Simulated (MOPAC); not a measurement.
A run for MOPAC: PM6 on C3H6 (SMILES C=CC).

```
PM6 1SCF PRECISE CHARGE=0 THREADS=1
C3H6

C      1.31615681 1    -0.14073051 1     0.42051701 1
C      0.30486592 1     0.35480599 1    -0.28087394 1
C     -1.12118485 1    -0.08069002 1    -0.16237874 1
H      1.16579583 1    -0.92510922 1     1.15426275 1
H      2.32896849 1     0.21762011 1     0.28867184 1
H      0.50485712 1     1.14040001 1    -1.00519551 1
H     -1.49742713 1    -0.45522885 1    -1.11882716 1
H     -1.76476293 1     0.75736807 1     0.12059414 1
H     -1.23726929 1    -0.86843558 1     0.58322960 1
```

Program output:

```
*******************************************************************************
 **                                                                           **
 **                              MOPAC v23.2.5                                **
 **                                                                           **
 *******************************************************************************
 ** MOPAC's Digital Object Identifier: https://doi.org/10.5281/zenodo.6511958 **
 **                                                                           **
 ** Please cite the open-source release paper for use of this MOPAC version:  **
 ** J. E. Moussa and J. J. P. Stewart (2026)                                  **
 ** MOPAC: An open-source semiempirical molecular orbital program             **
 ** J. Open Source Softw., 11(119), 8025, https://doi.org/10.21105/joss.08025 **
 *******************************************************************************

                              PM6 CALCULATION RESULTS

 *******************************************************************************
 *  PM6        - The PM6 Hamiltonian to be used
 *
 *
 *
 *                 CHARGE ON SYSTEM = 0
 *
 *
 *
 *  PRECISE    - TIGHTER CRITERIA TO BE USED
 *  1SCF       - DO 1 SCF AND THEN STOP
 *  THREADS=1  - MULTI-THREADING NOT USED
 *  T=         - A TIME OF 172800.0 SECONDS REQUESTED
 *  DUMP=N     - RESTART FILE WRITTEN EVERY 7200.0 SECONDS REQUESTED
 *******************************************************************************
PM6 1SCF PRECISE CHARGE=0 THREADS=1
 C3H6

   ATOM   CHEMICAL          X               Y               Z
  NUMBER   SYMBOL      (ANGSTROMS)     (ANGSTROMS)     (ANGSTROMS)

     1       C          1.31615681  *  -0.14073051  *   0.42051701  *
     2       C          0.30486592  *   0.35480599  *  -0.28087394  *
     3       C         -1.12118485  *  -0.08069002  *  -0.16237874  *
     4       H          1.16579583  *  -0.92510922  *   1.15426275  *
     5       H          2.32896849  *   0.21762011  *   0.28867184  *
     6       H          0.50485712  *   1.14040001  *  -1.00519551  *
     7       H         -1.49742713  *  -0.45522885  *  -1.11882716  *
     8       H         -1.76476293  *   0.75736807  *   0.12059414  *
     9       H         -1.23726929  *  -0.86843558  *   0.58322960  *



          CARTESIAN COORDINATES

    NO.       ATOM           X           Y           Z

     1         C          1.3162     -0.1407      0.4205
     2         C          0.3049      0.3548     -0.2809
     3         C         -1.1212     -0.0807     -0.1624
     4         H          1.1658     -0.9251      1.1543
     5         H          2.3290      0.2176      0.2887
     6         H          0.5049      1.1404     -1.0052
     7         H         -1.4974     -0.4552     -1.1188
     8         H         -1.7648      0.7574      0.1206
     9         H         -1.2373     -0.8684      0.5832

 General Reference for PM6:
 "Optimization of Parameters for Semiempirical Methods V: Modification of NDDO Approximations
 and Application to 70 Elements", J. J. P. Stewart, J. Mol. Mod., 13, 1173-1213 (2007)
 URL: https://link.springer.com/article/10.1007/s00894-007-0233-4

           Empirical Formula: C3 H6  =     9 atoms



      MOLECULAR POINT GROUP   :   Cs


      RHF CALCULATION, NO. OF DOUBLY OCCUPIED LEVELS = 9


 -------------------------------------------------------------------------------
 PM6 1SCF PRECISE CHARGE=0 THREADS=1
 C3H6



     1SCF WAS SPECIFIED, SO BFGS WAS NOT USED
     SCF FIELD WAS ACHIEVED


                              PM6 CALCULATION
                                                       MOPAC v23.2.5 Linux




          FINAL HEAT OF FORMATION =          6.12781 KCAL/MOL =      25.63877 KJ/MOL


          COSMO AREA              =         91.83 SQUARE ANGSTROMS
          COSMO VOLUME            =         74.13 CUBIC ANGSTROMS

          IONIZATION POTENTIAL    =         10.079662 EV
          HOMO LUMO ENERGIES (EV) =        -10.080  1.356
          NO. OF FILLED LEVELS    =          9
          MOLECULAR WEIGHT        =         42.0804         POINT GROUP:  Cs

          MOLECULAR DIMENSIONS (Angstroms)

            Atom       Atom       Distance
            H     8    H     5     4.13258
            H     6    H     4     2.88819
            H     5    H     7     1.70951


          SCF CALCULATIONS        =          1





   ATOM   CHEMICAL          X               Y               Z
  NUMBER   SYMBOL      (ANGSTROMS)     (ANGSTROMS)     (ANGSTROMS)

     1       C          1.31615681  *  -0.14073051  *   0.42051701  *
     2       C          0.30486592  *   0.35480599  *  -0.28087394  *
     3       C         -1.12118485  *  -0.08069002  *  -0.16237874  *
     4       H          1.16579583  *  -0.92510922  *   1.15426275  *
     5       H          2.32896849  *   0.21762011  *   0.28867184  *
     6       H          0.50485712  *   1.14040001  *  -1.00519551  *
     7       H         -1.49742713  *  -0.45522885  *  -1.11882716  *
     8       H         -1.76476293  *   0.75736807  *   0.12059414  *
     9       H         -1.23726929  *  -0.86843558  *   0.58322960  *

                             CARTESIAN COORDINATES

   1    C        1.316156810    -0.140730510     0.420517010
   2    C        0.304865920     0.354805990    -0.280873940
   3    C       -1.121184850    -0.080690020    -0.162378740
   4    H        1.165795830    -0.925109220     1.154262750
   5    H        2.328968490     0.217620110     0.288671840
   6    H        0.504857120     1.140400010    -1.005195510
   7    H       -1.497427130    -0.455228850    -1.118827160
   8    H       -1.764762930     0.757368070     0.120594140
   9    H       -1.237269290    -0.868435580     0.583229600


           Empirical Formula: C3 H6  =     9 atoms



      MOLECULAR POINT GROUP   :   Cs


                  EIGENVALUES
 -27.82943 -24.29699 -19.42580 -16.03533 -14.35340 -14.25518 -12.83082 -11.96508
 -10.07966   1.35564   4.37931   5.42799   5.70891   5.97429   6.14190   6.43762
   6.68315   6.82281


              NET ATOMIC CHARGES AND DIPOLE CONTRIBUTIONS

  ATOM NO.   TYPE          CHARGE      No. of ELECS.   s-Pop       p-Pop
    1          C          -0.393375        4.3934     1.12011     3.27326
    2          C          -0.036484        4.0365     1.10157     2.93491
    3          C          -0.484369        4.4844     1.07899     3.40538
    4          H           0.154898        0.8451     0.84510
    5          H           0.153945        0.8461     0.84605
    6          H           0.124182        0.8758     0.87582
    7          H           0.160697        0.8393     0.83930
    8          H           0.160682        0.8393     0.83932
    9          H           0.159824        0.8402     0.84018
 DIPOLE           X         Y         Z       TOTAL
 POINT-CHG.    -0.509     0.111    -0.218     0.564
 HYBRID        -0.083    -0.037     0.018     0.092
 SUM           -0.591     0.074    -0.200     0.629


          ATOMIC ORBITAL ELECTRON POPULATIONS

     Atom    s        px        py        pz
    1  C   1.12011   1.08215   1.10286   1.08826
    2  C   1.10157   0.94367   0.99770   0.99354
    3  C   1.07899   1.05921   1.16867   1.17749
    4  H   0.84510
    5  H   0.84605
    6  H   0.87582
    7  H   0.83930
    8  H   0.83932
    9  H   0.84018

 **********************
 *                    *
 * JOB ENDED NORMALLY *
 *                    *
 **********************




 == MOPAC DONE ==
```

The run finished.

Cost: about 0.020 core-seconds (a rough figure).
